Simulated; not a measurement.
System: C$_{4}$H$_{5}$N, charge 0, singlet. C4H5N (1H-pyrrole, SMILES c1cc[nH]c1).
B3LYP-D3(BJ)/def2-TZVP minimum from the program:
```xyz
10

H      0.0211    -0.0014     2.1219
N      0.0111    -0.0008     1.1183
C      0.0095     1.1219     0.3315
C     -0.0029    -1.1224     0.3301
C     -0.0058     0.7114    -0.9796
C     -0.0137    -0.7101    -0.9804
H      0.0192     2.1075     0.7635
H     -0.0040    -2.1085     0.7609
H     -0.0109     1.3576    -1.8413
H     -0.0258    -1.3551    -1.8429
```
Charge 0, spin multiplicity 1.

Property: enthalpy of formation at 298 K (by atomisation, with harmonic B3LYP-D3(BJ) thermal terms and the atoms' measured values of the G2/97 table; no spin-orbit terms), in kcal/mol. Open shells are spin-unrestricted; no spin-orbit coupling. CBS(X,Y): correlation extrapolated as X^-3, Hartree-Fock from the larger set. A bracket is a step between two methods taken in the basis named. Functionals run without relativity, which enters their misses. Double hybrids freeze cores in their MP2 part. '+ core + X2C': CCSD(T) terms for core correlation (cc-pwCVTZ) and scalar relativity (cc-pVTZ-DK). For partners of very few electrons the exact lower level stands in for a higher one.

Measured: 25.9 kcal/mol, 108.4 kJ/mol (G2/97 table in ASE (Curtiss et al.)); atomic spin-orbit terms, which the calculations lack, would raise the computed values.

What does PBE/def2-TZVPD give here, and how do the other levels compare?

PBE gives -12.2 kcal/mol, 38.1 kcal/mol below it. Errors of the others: r2SCAN/def2-TZVPD -3.6; B2PLYP/def2-TZVPD 9.1; CCSD(T)/CBS(cc-pVTZ,cc-pVQZ) + core + X2C -0.4; CCSD(T)/CBS(cc-pVTZ,cc-pVQZ) + [CCSDT(Q) - CCSD(T)]/cc-pVDZ + core + X2C -1.2 kcal/mol. Nearer than PBE: r2SCAN/def2-TZVPD, B2PLYP/def2-TZVPD, CCSD(T)/CBS(cc-pVTZ,cc-pVQZ) + core + X2C, CCSD(T)/CBS(cc-pVTZ,cc-pVQZ) + [CCSDT(Q) - CCSD(T)]/cc-pVDZ + core + X2C.
